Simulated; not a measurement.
Data sheet: ScCu (DFT)

ScCu (CsCl type, space group No. 221), a = b = c = 3.167 Å, α = β = γ = 90.00°.

Space group Pm-3m (No. 221), CsCl type; conventional cell a = b = c = 3.1668 Å, α = β = γ = 90.00°.

Method: LDA in a plane-wave PAW code. Geometry: relaxed at this level of theory. Other levels are named where they apply.

**Cell and energy**

- Volume per atom = 15.88 Å³
- Density = 5.67 g/cm³
- Formation energy from the elements (no fitted shifts) = -0.28 eV/atom

**Electronic structure**

- Electronic character: metallic (no gap)
- Density of states at the Fermi level: 0.61 states/eV per atom (mean over ±0.08 eV)

**Mechanics**

* **Bulk modulus (Birch–Murnaghan fit)**: 108 GPa
* **Pressure derivative B′**: 4.2
* **Elastic constants (relaxed ions, GPa)**: C11 = 153, C12 = 85.1, C44 = 55.3
* **Mechanical stability**: stable (all eigenvalues of C positive)
* **Hill bulk and shear moduli**: 108 and 45.6 GPa
* **Young's modulus**: 120 GPa
* **Poisson's ratio**: 0.31
* **Debye temperature from the elastic constants**: 376 K

**Phonons**

* **Highest zone-centre frequency**: 198 cm^-1
* **Zone-centre stability**: no imaginary mode at Γ

Measured values beside these (the calculation is for a static lattice, so differences also hold thermal and zero-point effects unless the basis says static lattice):

| quantity | measured | LDA | basis and source |
|---|---|---|---|
| ΔH_f (eV/atom) | -0.22 | -0.28 | room temperature; 298 K; as given in Amanda Wang, Ryan Kingsbury, Matthew McDermott et al., Scientific Reports (2021), doi:10.1038/s41598-021-94550-5 |

The first step of the workflow began from a Materials Project structure, measured or hypothetical; the Crystallography Open Database files this formula in space group No. 221, but the cells were not matched. Its standing as an ambient phase is unchecked. Symmetry was held in the LDA relaxation. The run is not spin-polarised. As this level gives no gap, shear constants depend on the k-mesh and smearing (Fermi–Dirac, 0.1 eV here). As this level gives no gap, phonon frequencies hold no LO–TO term and depend on the k-mesh and smearing (Fermi–Dirac, 0.1 eV here). The references are the lowest solids computed at this level, not always the standard phases.

Potentials: the later of the program's two PAW sets.
